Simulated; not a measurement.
bcc Rb was calculated with PBE (PAW).

Settings: plane-wave cutoff 520 eV, 16×16×16 k mesh, Fermi–Dirac smearing of 0.067 eV width, scalar-relativistic PAW data made under PBE.

Computed at the level's own relaxed cell.

```
CELL_PARAMETERS angstrom
     -2.83472     2.83472     2.83472
      2.83472    -2.83472     2.83472
      2.83472     2.83472    -2.83472
ATOMIC_POSITIONS crystal
  Rb 0.00000 0.00000 0.00000
```

Give the elastic tensor (Voigt notation, GPa, ions relaxed, in the Cartesian axes of the cell as printed).


```
    3.1     2.6     2.6     0.0     0.0     0.0
    2.6     3.1     2.6     0.0     0.0     0.0
    2.6     2.6     3.1     0.0     0.0     0.0
    0.0     0.0     0.0     2.0     0.0     0.0
    0.0     0.0     0.0     0.0     2.0     0.0
    0.0     0.0     0.0     0.0     0.0     2.0
```

Measured, for comparison: elastic constant C11 3.4 GPa, elastic constant C12 2.9 GPa, elastic constant C44 2.2 GPa (temperature not stated, no zero-point or thermal correction; as tabulated in arXiv:1601.06701). Computed less measured: elastic constant C11 -9 %, elastic constant C12 -10 %, elastic constant C44 -9 %.

Static lattice: no zero-point or thermal effects.
